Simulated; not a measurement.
**O₂ (triplet): from Hartree-Fock to the top rungs at distance O1–O2 = 1.421 Å, 6-31G**

Aim: climb from Hartree-Fock through coupled cluster and multireference methods for O₂ (triplet) at one geometry and basis, and see what each rung misses.

Computed with an electronic-structure code, Gaussian basis. Level: 6-31G, core rule «outside noble gas», up to 2 orbitals frozen.

To be run: UHF; CCSD(T) on ROHF; CCSD(T) on UHF; BCCD(T) on ROHF; CISD; CCSDT(Q) on ROHF; CCSDT(Q) on UHF; CISDTQ; CCSDTQ on ROHF; CCSDTQ on UHF; CASSCF and MRCISD+Q, 4 electrons in 4 orbitals; CASSCF and NEVPT2, 4 electrons in 4 orbitals; CASSCF and MRCISD+Q, 12 electrons in 8 orbitals; CASSCF and NEVPT4(SD), 12 electrons in 8 orbitals; CASSCF and NEVPT2, 12 electrons in 8 orbitals; Full CI.

24 further runs of the same task are left out: 4 for a known fault of the program, 18 that didn't finish, 2 set aside as unsound or not needed.

### 1 The geometry

The geometry derives from a PBE0/def2-TZVP stationary point (not a proven minimum). One bond is set to the value named and the two fragments are kept rigid.

2 atoms, charge 0, spin multiplicity 3.

Atoms are counted from 1 here; the program's logs count them from 0.

Bond lengths: O1–O2 1.421 Å.

In the tables R marks a restricted open-shell determinant and U an unrestricted one; 'pair' is the active space of 4 electrons in 4 orbitals; 'valence' is the active space of 12 electrons in 8 orbitals; energies count from the table's Hartree-Fock row.

### 2 UHF

in.yaml reads:

```yaml
crystal:
  periodic: [false, false, false]
  atoms:
    - {symbol: O, position_ang: [0.000000, 0.000000, 0.000000]}
    - {symbol: O, position_ang: [0.000000, 0.000000, 1.421000]}
basis:
  gaussian: {orbitals: 6-31G}
magnetization: {spin_polarized: true, initial_magnetization: 2}
hamiltonian: {xc: hf}
output: {orbitals: {seedname: orbitals}}
```

The run is started by

```bash
$ dft run in.yaml --threads 1 --pin off --events-out ev --progress --plain --max-ram 2393MiB
```

Log:

```text
Functional definition: HF
  name "HF"
  cite "Fock, Z. Phys. 61, 126 (1930) doi:10.1007/BF01340294"
  parent pbe
  exchange = exact_x
  correlation = 0
153 factors; integrals over basis functions are off by at most 9.9e-5 eV
mean field evaluation 1: about -4067.3841 eV, gradient 8.8e0 eV
mean field evaluation 2: about -4067.3980 eV, gradient 8.8e0 eV
mean field evaluation 4: about -4067.8839 eV, gradient 1.3e0 eV
mean field evaluation 8: about -4067.9010 eV, gradient 2.8e-5 eV
mean field evaluation 16: about -4068.4874 eV, gradient 2.3e0 eV
mean field evaluation 32: about -4067.9007 eV, gradient 1.9e-1 eV
mean field evaluation 64: about -4067.9010 eV, gradient 5.6e-2 eV
mean field -4068.60505176 eV, -149.5184778526 hartree, gradient 2.2e-5 eV, S^2 2.014542; 4 other end points of the search recorded, 0 dependent functions left out
reference -4068.60505176 eV, -149.5184778526 hartree; 9, 7 occupied and 9, 11 virtual orbitals, 153 factors
Total energy: -4068.60505176 eV, -149.5184778526 hartree
```

It took 1.2 s on 1 thread of Arm Neoverse V1, shared host.

From the report: ⟨S²⟩ of the determinant 2.015 (pure triplet: 2.00).

### 3 CCSD(T) on ROHF

in.yaml reads:

```yaml
crystal:
  periodic: [false, false, false]
  atoms:
    - {symbol: O, position_ang: [0.000000, 0.000000, 0.000000]}
    - {symbol: O, position_ang: [0.000000, 0.000000, 1.421000]}
basis:
  gaussian: {orbitals: 6-31G}
magnetization: {spin_polarized: false, initial_magnetization: 2}
correlation: {method: ccsd_t, electrons: outside_noble_gas}
```

The command is unchanged.

Log, cut to the lines that bear on the results:

```text
Functional definition: HF
  name "HF"
  cite "Fock, Z. Phys. 61, 126 (1930) doi:10.1007/BF01340294"
  parent pbe
[...]
153 factors; integrals over basis functions are off by at most 9.9e-5 eV
[...]
mean field -4068.43109499 eV, -149.5120850591 hartree, gradient 3.0e-6 eV, S^2 2.000000; 8 other end points of the search recorded, 0 dependent functions left out
[...]
determinant -4068.43109499 eV, -149.5120850591 hartree, with singles and doubles -4075.41843346 eV, -149.7688650118 hartree
determinant -4067.33803730 eV, -149.4719159301 hartree, with singles and doubles -4075.32631516 eV, -149.7654797266 hartree
determinant -4066.97556042 eV, -149.4585951504 hartree, with singles and doubles -4072.15754805 eV, -149.6490296835 hartree
determinant -4068.43109499 eV, -149.5120850591 hartree, with singles and doubles -4075.46246355 eV, -149.7704830876 hartree
determinant -4067.33803730 eV, -149.4719159301 hartree, with singles and doubles -4075.32664798 eV, -149.7654919576 hartree
[...]
2 core orbitals not correlated: weight in the atoms' cores, before any rotation towards them, 1.000 or more for the frozen orbitals, at most 0.000 for the correlated occupied ones
reference -4067.33803730 eV, -149.4719159301 hartree; 7, 5 occupied and 9, 11 virtual orbitals, 153 factors
second order -9.05726237 eV of doubles, -0.32774043 eV of singles
cycle   1  -7.55973749 eV  change    7.0e-1 eV  update   7.9e-2
[...]
cycle  11  -7.98861136 eV  change    1.4e-6 eV  update   3.6e-6
perturbative correction -0.34310405 eV, -0.0126088412 hartree
WARN: these amplitudes may be one of several solutions (largest doubles amplitude 0.15, level shift 4.02 eV)
Total energy: -4075.66975271 eV, -149.7781008240 hartree
```

It took 0.99 s on 1 thread of Arm Neoverse V1, shared host.

From the report: correlation -8.3317 eV; T1 0.017; largest double amplitude 0.15. The report flags that the cluster equations may have other roots.

### 4 CCSD(T) on UHF

Changes to in.yaml since step 3:

```diff
@@ -7,3 +7,3 @@
   gaussian: {orbitals: 6-31G}
-magnetization: {spin_polarized: false, initial_magnetization: 2}
+magnetization: {spin_polarized: true, initial_magnetization: 2}
 correlation: {method: ccsd_t, electrons: outside_noble_gas}
```

Same command.

Log, cut to the lines that bear on the results:

```text
Functional definition: HF
  name "HF"
  cite "Fock, Z. Phys. 61, 126 (1930) doi:10.1007/BF01340294"
  parent pbe
[...]
153 factors; integrals over basis functions are off by at most 9.9e-5 eV
[...]
mean field -4068.60505176 eV, -149.5184778526 hartree, gradient 6.3e-6 eV, S^2 2.014542; 10 other end points of the search recorded, 0 dependent functions left out
determinant -4068.60505176 eV, -149.5184778526 hartree, with singles and doubles -4075.43936966 eV, -149.7696344031 hartree
determinant -4067.90099939 eV, -149.4926044053 hartree, with singles and doubles -4075.37959159 eV, -149.7674375993 hartree
determinant -4067.02674728 eV, -149.4604762328 hartree, with singles and doubles -4072.15771380 eV, -149.6490357746 hartree
determinant -4068.60505176 eV, -149.5184778526 hartree, with singles and doubles -4075.47370160 eV, -149.7708960786 hartree
determinant -4067.90099939 eV, -149.4926044053 hartree, with singles and doubles -4075.38034254 eV, -149.7674651963 hartree
2 core orbitals not correlated: weight in the atoms' cores, before any rotation towards them, 1.000 or more for the frozen orbitals, at most 0.000 for the correlated occupied ones
reference -4068.60505176 eV, -149.5184778526 hartree; 7, 5 occupied and 9, 11 virtual orbitals, 153 factors
second order -5.66485331 eV of doubles, -0.00000000 eV of singles
cycle   1  -6.86865442 eV  change   -4.6e-6 eV  update   3.0e-6
cycle   2  -6.86866099 eV  change   -6.6e-6 eV  update   2.1e-6
perturbative correction -0.17951215 eV, -0.0065969499 hartree
WARN: the results are in doubt because among natural orbitals full CI differs from the method by -0.095 eV
Total energy: -4075.65322490 eV, -149.7774934381 hartree
In doubt: among natural orbitals full CI differs from the method by -0.095 eV
```

Run time: 0.66 s. Hardware: 1 thread of Arm Neoverse V1, shared host.

From the report: ⟨S²⟩ of the determinant 2.015 (pure triplet: 2.00); correlation -7.0482 eV; T1 0.116; largest double amplitude 0.22. The program marks this result as in doubt; its last lines say why.

### 5 BCCD(T) on ROHF

in.yaml reads:

```yaml
crystal:
  periodic: [false, false, false]
  atoms:
    - {symbol: O, position_ang: [0.000000, 0.000000, 0.000000]}
    - {symbol: O, position_ang: [0.000000, 0.000000, 1.421000]}
basis:
  gaussian: {orbitals: 6-31G}
magnetization: {spin_polarized: false, initial_magnetization: 2}
correlation: {method: bccd_t, electrons: outside_noble_gas}
```

Launched as before.

Log, cut to the lines that bear on the results:

```text
Functional definition: HF
  name "HF"
  cite "Fock, Z. Phys. 61, 126 (1930) doi:10.1007/BF01340294"
  parent pbe
[...]
153 factors; integrals over basis functions are off by at most 9.9e-5 eV
[...]
mean field -4068.43109499 eV, -149.5120850591 hartree, gradient 3.0e-6 eV, S^2 2.000000; 8 other end points of the search recorded, 0 dependent functions left out
[...]
determinant -4068.43109499 eV, -149.5120850591 hartree, with singles and doubles -4075.41843346 eV, -149.7688650118 hartree
determinant -4067.33803730 eV, -149.4719159301 hartree, with singles and doubles -4075.32631516 eV, -149.7654797266 hartree
determinant -4066.97556042 eV, -149.4585951504 hartree, with singles and doubles -4072.15754805 eV, -149.6490296835 hartree
determinant -4068.43109499 eV, -149.5120850591 hartree, with singles and doubles -4075.46246355 eV, -149.7704830876 hartree
determinant -4067.33803730 eV, -149.4719159301 hartree, with singles and doubles -4075.32664798 eV, -149.7654919576 hartree
[...]
2 core orbitals not correlated: weight in the atoms' cores, before any rotation towards them, 1.000 or more for the frozen orbitals, at most 0.000 for the correlated occupied ones
reference -4067.33803730 eV, -149.4719159301 hartree; 7, 5 occupied and 9, 11 virtual orbitals, 153 factors
second order -9.05726237 eV of doubles, -0.32774043 eV of singles
cycle   1  -7.98479977 eV  change    3.8e-3 eV  update   3.7e-3
[...]
cycle   9  -7.98592483 eV  change    2.0e-6 eV  update   8.8e-7
perturbative correction -0.34644057 eV, -0.0127314561 hartree
WARN: these amplitudes may be one of several solutions (largest doubles amplitude 0.15, level shift 4.02 eV)
Total energy: -4075.67040270 eV, -149.7781247105 hartree
```

Wall time 1.2 s (1 thread of Arm Neoverse V1, shared host).

From the report: correlation -8.3324 eV; largest double amplitude 0.15. The report flags that the cluster equations may have other roots.

### 6 CISD

Changes to in.yaml since step 5:

```diff
@@ -8,2 +8,2 @@
 magnetization: {spin_polarized: false, initial_magnetization: 2}
-correlation: {method: bccd_t, electrons: outside_noble_gas}
+correlation: {active_space: {ras: {orbitals: [5, 2, 9], electrons: 12, max_holes: 2, max_particles: 2}, fixed_orbitals: true}}
```

Same command.

Log:

```text
Functional definition: HF
  name "HF"
  cite "Fock, Z. Phys. 61, 126 (1930) doi:10.1007/BF01340294"
  parent pbe
  exchange = exact_x
  correlation = 0
153 factors; integrals over basis functions are off by at most 9.9e-5 eV
mean field evaluation 1: about -4066.9794 eV, gradient 1.0e1 eV
mean field evaluation 2: about -4066.9912 eV, gradient 1.0e1 eV
mean field evaluation 4: about -4067.3368 eV, gradient 4.4e-1 eV
mean field evaluation 8: about -4067.3380 eV, gradient 8.9e-4 eV
mean field evaluation 16: about -4067.7099 eV, gradient 2.3e0 eV
mean field evaluation 32: about -4067.4475 eV, gradient 4.1e-2 eV
mean field evaluation 64: about -4066.9756 eV, gradient 3.2e-3 eV
mean field -4068.43109499 eV, -149.5120850591 hartree, gradient 3.0e-6 eV, S^2 2.000000; 7 other end points of the search recorded, 0 dependent functions left out
reference -4068.43109499 eV, -149.5120850591 hartree; 9, 7 occupied and 9, 11 virtual orbitals, 153 factors
state -4074.54882644 eV, -149.7369075432 hartree
Total energy: -4074.54882644 eV, -149.7369075432 hartree
```

Wall time 0.75 s (1 thread of Arm Neoverse V1, shared host).

From the report: 4,666 determinants.

### 7 CCSDT(Q) on ROHF

Changes to in.yaml since step 6:

```diff
@@ -8,2 +8,2 @@
 magnetization: {spin_polarized: false, initial_magnetization: 2}
-correlation: {active_space: {ras: {orbitals: [5, 2, 9], electrons: 12, max_holes: 2, max_particles: 2}, fixed_orbitals: true}}
+correlation: {method: ccsdt_q, electrons: outside_noble_gas}
```

Same command.

Log, cut to the lines that bear on the results:

```text
Functional definition: HF
  name "HF"
  cite "Fock, Z. Phys. 61, 126 (1930) doi:10.1007/BF01340294"
  parent pbe
[...]
270 factors; integrals over basis functions are off by at most 2.4e-8 eV
[...]
mean field -4068.43132807 eV, -149.5120936250 hartree, gradient 7.3e-6 eV, S^2 2.000000; 8 other end points of the search recorded, 0 dependent functions left out
[...]
determinant -4068.43132807 eV, -149.5120936250 hartree, with singles and doubles -4075.41875024 eV, -149.7688766532 hartree
determinant -4067.33827993 eV, -149.4719248466 hartree, with singles and doubles -4075.32663441 eV, -149.7654914591 hartree
determinant -4066.97580000 eV, -149.4586039549 hartree, with singles and doubles -4072.15786251 eV, -149.6490412394 hartree
determinant -4068.43132807 eV, -149.5120936250 hartree, with singles and doubles -4075.46278241 eV, -149.7704948057 hartree
determinant -4067.33827993 eV, -149.4719248466 hartree, with singles and doubles -4075.32696758 eV, -149.7655037026 hartree
[...]
2 core orbitals not correlated: weight in the atoms' cores, before any rotation towards them, 1.000 or more for the frozen orbitals, at most 0.000 for the correlated occupied ones
reference -4067.33827993 eV, -149.4719248466 hartree; 7, 5 occupied and 9, 11 virtual orbitals, 270 factors
second order -9.05736146 eV of doubles, -0.32774428 eV of singles
cycle   1  -7.55980837 eV  change    7.0e-1 eV  update   9.1e-2
[...]
cycle  16  -8.32146356 eV  change    1.6e-7 eV  update   1.7e-7
perturbative correction -0.14779770 eV, -0.0054314652 hartree
WARN: these amplitudes may be one of several solutions (largest doubles amplitude 0.16, level shift 4.02 eV)
Total energy: -4075.80754119 eV, -149.7831644570 hartree
```

Wall time 11 s (1 thread of Arm Neoverse V1, shared host).

From the report: correlation -8.4693 eV; T1 0.017; largest double amplitude 0.16. The report flags that the cluster equations may have other roots.

### 8 CCSDT(Q) on UHF

Changes to in.yaml since step 7:

```diff
@@ -7,3 +7,3 @@
   gaussian: {orbitals: 6-31G}
-magnetization: {spin_polarized: false, initial_magnetization: 2}
+magnetization: {spin_polarized: true, initial_magnetization: 2}
 correlation: {method: ccsdt_q, electrons: outside_noble_gas}
```

The command is unchanged.

Log, cut to the lines that bear on the results:

```text
Functional definition: HF
  name "HF"
  cite "Fock, Z. Phys. 61, 126 (1930) doi:10.1007/BF01340294"
  parent pbe
[...]
270 factors; integrals over basis functions are off by at most 2.4e-8 eV
[...]
mean field -4068.60528860 eV, -149.5184865563 hartree, gradient 6.3e-6 eV, S^2 2.014543; 11 other end points of the search recorded, 0 dependent functions left out
determinant -4068.60528860 eV, -149.5184865563 hartree, with singles and doubles -4075.43969496 eV, -149.7696463576 hartree
determinant -4067.90125040 eV, -149.4926136295 hartree, with singles and doubles -4075.37991195 eV, -149.7674493723 hartree
determinant -4067.02698747 eV, -149.4604850597 hartree, with singles and doubles -4072.15802955 eV, -149.6490473782 hartree
determinant -4068.60528860 eV, -149.5184865563 hartree, with singles and doubles -4075.47402257 eV, -149.7709078740 hartree
determinant -4067.90125040 eV, -149.4926136295 hartree, with singles and doubles -4075.38066320 eV, -149.7674769803 hartree
2 core orbitals not correlated: weight in the atoms' cores, before any rotation towards them, 1.000 or more for the frozen orbitals, at most 0.000 for the correlated occupied ones
reference -4068.60528860 eV, -149.5184865563 hartree; 7, 5 occupied and 9, 11 virtual orbitals, 270 factors
second order -5.66495044 eV of doubles, -0.00000000 eV of singles
cycle   1  -5.56588892 eV  change    9.9e-2 eV  update   1.4e-1
[...]
cycle  18  -7.07859211 eV  change    4.9e-7 eV  update   9.3e-7
perturbative correction -0.11377968 eV, -0.0041813259 hartree
Total energy: -4075.79766038 eV, -149.7828013442 hartree
```

Run time: 4.3 s. Hardware: 1 thread of Arm Neoverse V1, shared host.

From the report: ⟨S²⟩ of the determinant 2.015 (pure triplet: 2.00); correlation -7.1924 eV; T1 0.111; largest double amplitude 0.23.

### 9 CISDTQ

in.yaml reads:

```yaml
crystal:
  periodic: [false, false, false]
  atoms:
    - {symbol: O, position_ang: [0.000000, 0.000000, 0.000000]}
    - {symbol: O, position_ang: [0.000000, 0.000000, 1.421000]}
basis:
  gaussian: {orbitals: 6-31G}
magnetization: {spin_polarized: false, initial_magnetization: 2}
correlation: {active_space: {ras: {orbitals: [5, 2, 9], electrons: 12, max_holes: 4, max_particles: 4}, fixed_orbitals: true}}
```

Same command.

Log:

```text
Functional definition: HF
  name "HF"
  cite "Fock, Z. Phys. 61, 126 (1930) doi:10.1007/BF01340294"
  parent pbe
  exchange = exact_x
  correlation = 0
153 factors; integrals over basis functions are off by at most 9.9e-5 eV
mean field evaluation 1: about -4066.9794 eV, gradient 1.0e1 eV
mean field evaluation 2: about -4066.9912 eV, gradient 1.0e1 eV
mean field evaluation 4: about -4067.3368 eV, gradient 4.4e-1 eV
mean field evaluation 8: about -4067.3380 eV, gradient 8.9e-4 eV
mean field evaluation 16: about -4067.7099 eV, gradient 2.3e0 eV
mean field evaluation 32: about -4067.4475 eV, gradient 4.1e-2 eV
mean field evaluation 64: about -4066.9756 eV, gradient 3.2e-3 eV
mean field -4068.43109499 eV, -149.5120850591 hartree, gradient 3.0e-6 eV, S^2 2.000000; 7 other end points of the search recorded, 0 dependent functions left out
reference -4068.43109499 eV, -149.5120850591 hartree; 9, 7 occupied and 9, 11 virtual orbitals, 153 factors
state -4075.74193124 eV, -149.7807533360 hartree
Total energy: -4075.74193124 eV, -149.7807533360 hartree
```

Run time: 11 s. Hardware: 1 thread of Arm Neoverse V1, shared host.

From the report: 531,136 determinants.

### 10 CCSDTQ on ROHF

Changes to in.yaml since step 9:

```diff
@@ -8,2 +8,2 @@
 magnetization: {spin_polarized: false, initial_magnetization: 2}
-correlation: {active_space: {ras: {orbitals: [5, 2, 9], electrons: 12, max_holes: 4, max_particles: 4}, fixed_orbitals: true}}
+correlation: {method: ccsdtq, electrons: outside_noble_gas}
```

Same command.

Log, cut to the lines that bear on the results:

```text
Functional definition: HF
  name "HF"
  cite "Fock, Z. Phys. 61, 126 (1930) doi:10.1007/BF01340294"
  parent pbe
[...]
270 factors; integrals over basis functions are off by at most 2.4e-8 eV
[...]
mean field -4068.43132807 eV, -149.5120936250 hartree, gradient 7.3e-6 eV, S^2 2.000000; 8 other end points of the search recorded, 0 dependent functions left out
[...]
determinant -4068.43132807 eV, -149.5120936250 hartree, with singles and doubles -4075.41875024 eV, -149.7688766532 hartree
determinant -4067.33827993 eV, -149.4719248466 hartree, with singles and doubles -4075.32663441 eV, -149.7654914591 hartree
determinant -4066.97580000 eV, -149.4586039549 hartree, with singles and doubles -4072.15786251 eV, -149.6490412394 hartree
determinant -4068.43132807 eV, -149.5120936250 hartree, with singles and doubles -4075.46278241 eV, -149.7704948057 hartree
determinant -4067.33827993 eV, -149.4719248466 hartree, with singles and doubles -4075.32696758 eV, -149.7655037026 hartree
[...]
2 core orbitals not correlated: weight in the atoms' cores, before any rotation towards them, 1.000 or more for the frozen orbitals, at most 0.000 for the correlated occupied ones
reference -4067.33827993 eV, -149.4719248466 hartree; 7, 5 occupied and 9, 11 virtual orbitals, 270 factors
second order -9.05736146 eV of doubles, -0.32774428 eV of singles
cycle   1  -7.55980837 eV  change    7.0e-1 eV  update   9.4e-2
[...]
cycle  20  -8.45165413 eV  change   -1.3e-7 eV  update   1.1e-7
WARN: these amplitudes may be one of several solutions (largest doubles amplitude 0.17, level shift 4.02 eV)
Total energy: -4075.78993406 eV, -149.7825174071 hartree
```

It took 2.3 min on 1 thread of Arm Neoverse V1, shared host; peak memory 0.9 GiB.

From the report: correlation -8.4517 eV; T1 0.017; largest double amplitude 0.17. The report flags that the cluster equations may have other roots.

### 11 CCSDTQ on UHF

Changes to in.yaml since step 10:

```diff
@@ -7,3 +7,3 @@
   gaussian: {orbitals: 6-31G}
-magnetization: {spin_polarized: false, initial_magnetization: 2}
+magnetization: {spin_polarized: true, initial_magnetization: 2}
 correlation: {method: ccsdtq, electrons: outside_noble_gas}
```

Same command.

Log, cut to the lines that bear on the results:

```text
Functional definition: HF
  name "HF"
  cite "Fock, Z. Phys. 61, 126 (1930) doi:10.1007/BF01340294"
  parent pbe
[...]
270 factors; integrals over basis functions are off by at most 2.4e-8 eV
[...]
mean field -4068.60528860 eV, -149.5184865563 hartree, gradient 6.3e-6 eV, S^2 2.014543; 11 other end points of the search recorded, 0 dependent functions left out
determinant -4068.60528860 eV, -149.5184865563 hartree, with singles and doubles -4075.43969496 eV, -149.7696463576 hartree
determinant -4067.90125040 eV, -149.4926136295 hartree, with singles and doubles -4075.37991195 eV, -149.7674493723 hartree
determinant -4067.02698747 eV, -149.4604850597 hartree, with singles and doubles -4072.15802955 eV, -149.6490473782 hartree
determinant -4068.60528860 eV, -149.5184865563 hartree, with singles and doubles -4075.47402257 eV, -149.7709078740 hartree
determinant -4067.90125040 eV, -149.4926136295 hartree, with singles and doubles -4075.38066320 eV, -149.7674769803 hartree
2 core orbitals not correlated: weight in the atoms' cores, before any rotation towards them, 1.000 or more for the frozen orbitals, at most 0.000 for the correlated occupied ones
reference -4068.60528860 eV, -149.5184865563 hartree; 7, 5 occupied and 9, 11 virtual orbitals, 270 factors
second order -5.66495044 eV of doubles, -0.00000000 eV of singles
cycle   1  -5.56588892 eV  change    9.9e-2 eV  update   1.4e-1
[...]
cycle  21  -7.18948741 eV  change   -1.4e-7 eV  update   5.9e-7
Total energy: -4075.79477601 eV, -149.7826953455 hartree
```

It took 64 s on 1 thread of Arm Neoverse V1, shared host; peak memory 0.61 GiB.

From the report: ⟨S²⟩ of the determinant 2.015 (pure triplet: 2.00); correlation -7.1895 eV; T1 0.116; largest double amplitude 0.25.

[end of part 1 of 2]
